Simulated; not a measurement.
Cu$_{3}$AsSe$_{4}$:
```yaml
crystal:
  lattice:
    - [-2.78210, 2.78210, 5.52946]
    - [2.78210, -2.78210, 5.52946]
    - [2.78210, 2.78210, -5.52946]
  atoms:
    - { symbol: Cu, position: [0.25000, 0.75000, 0.50000] }
    - { symbol: Cu, position: [0.75000, 0.25000, 0.50000] }
    - { symbol: Cu, position: [0.50000, 0.50000, 0.00000] }
    - { symbol: As, position: [0.00000, 0.00000, 0.00000] }
    - { symbol: Se, position: [0.87497, 0.38289, 0.00000] }
    - { symbol: Se, position: [0.61711, 0.61711, 0.49208] }
    - { symbol: Se, position: [0.38289, 0.87497, 0.00000] }
    - { symbol: Se, position: [0.12503, 0.12503, 0.50792] }
```

Relaxed with r²SCAN. Special points in fractions of this cell's reciprocal vectors: Γ (0.000, 0.000, 0.000); X (0.000, 0.000, 0.500); P (0.250, 0.250, 0.250); N (0.000, 0.500, 0.000); M (0.500, 0.500, -0.500); S (0.313, 0.687, -0.313); S0 (-0.313, 0.313, 0.313); R (-0.127, 0.127, 0.500); G (0.500, 0.500, -0.127).

**Question.** List the band energies nearest the Fermi level at these points for DFT-r²SCAN with PAW potentials.

**Answer.** In eV from the Fermi level; about four levels below and three above (degenerate sets whole), none deeper than 8.9 eV; points with the same levels are listed once.

| k | below | above |
|---|---|---|
| Γ | -1.91 -1.91 -1.69 -0.37 | 0.18 0.18 0.18 |
| X | -0.62 -0.44 -0.34 -0.28 | 1.86 2.13 2.92 |
| P | -0.77 -0.77 -0.63 -0.34 -0.01 | 1.75 2.69 2.69 |
| N | -1.34 -1.19 -1.03 -0.70 | 0.74 2.05 2.36 |
| M | -1.24 -1.24 -1.02 -1.02 | 0.49 1.37 1.72 1.72 |
| S | -1.59 -1.46 -0.81 -0.46 | 0.58 1.86 2.25 |
| R | -0.85 -0.59 -0.49 -0.04 | 2.03 2.31 2.88 |

Space group I-42m. The first step of the workflow began from a Materials Project structure, measured or hypothetical; the Crystallography Open Database copy checked does not list it. Its standing as an ambient phase is unchecked. The r²SCAN relaxation kept the symmetry of its start; its stability against distortions is not shown here. The run is not spin-polarised. The measured gap is 0.88 eV (temperature not stated; phase assumed; as given in Sangtae Kim, Miso Lee, Changho Hong et al., Scientific Data (2020), doi:10.1038/s41597-020-00723-8), which this level misses. Scalar-relativistic: spin–orbit coupling is off unless named, which matters more the heavier the elements.

Potentials: the later of the program's two PAW sets.
